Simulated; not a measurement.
Ag2O, first-principles data

Ag$_{2}$O:
```cif
data_Ag4O2
_chemical_formula_sum 'Ag4 O2'
_space_group_name_H-M_alt 'Pn-3m :1'
_space_group_IT_number 224
_space_group_name_Hall 'P 4n 2 3 -1n'
_cell_length_a 4.79040
_cell_length_b 4.79040
_cell_length_c 4.79040
_cell_angle_alpha 90.000
_cell_angle_beta 90.000
_cell_angle_gamma 90.000
loop_
_atom_site_label
_atom_site_type_symbol
_atom_site_symmetry_multiplicity
_atom_site_Wyckoff_symbol
_atom_site_fract_x
_atom_site_fract_y
_atom_site_fract_z
_atom_site_occupancy
Ag1 Ag 4 c 0.75000 0.75000 0.75000 1
O1 O 2 a 0.00000 0.00000 0.00000 1
```

Space group Pn-3m (No. 224); conventional cell a = b = c = 4.7904 Å, α = β = γ = 90.00°.

Method: plane-wave PAW HSE06. Geometry: relaxed at this level of theory. Other levels are named where they apply.

Cell and energy:

```
Quantity              Value
---------------  ----------
Volume per atom    18.32 Å³
Density          7.00 g/cm³
```

Electronic structure:

```
Property                                                                              Result
----------------------------  --------------------------------------------------------------
Band gap                                                                    1.11 eV (direct)
Valence-band maximum                                                                    at Γ
Conduction-band minimum                                                                 at Γ
Gap with spin–orbit coupling  0.96 eV (at the special points and the edges found without it)
```

Mechanics:

```
Property                              Result
----------------------------------  --------
Bulk modulus (Birch–Murnaghan fit)  72.4 GPa
Pressure derivative B′                   5.2
```

Charges:

```
Property                    Result
-------------  -------------------
Bader charges  Ag +0.52, O -1.04 e
```

Measured values beside these (the calculation is for a static lattice, so differences also hold thermal and zero-point effects unless the basis says static lattice):

```tsv
quantity	measured	HSE06	basis and source
gap (eV)	1.20	1.11 (0.96 with spin–orbit coupling)	photoconductivity; temperature not stated; as given in Jiangang He, Cesare Franchini, Journal of Physics Condensed Matter (2017), arXiv:1706.08159
a (Å)	4.745	4.790	0 K or low temperature; 15 K; as given in M. K. Gupta, R. Mittal, S. L. Chaplot et al., Journal of Applied Physics (2014), arXiv:1311.4701
```

Symmetry was held in the HSE06 relaxation. No spin polarisation was allowed. The hybrid was solved on a coarse mesh, the path and, where they were found, the r²SCAN edge points; its band edges are the extreme levels among these. Spin–orbit coupling is left out wherever it is not named.

Potentials: the later of the program's two PAW sets.
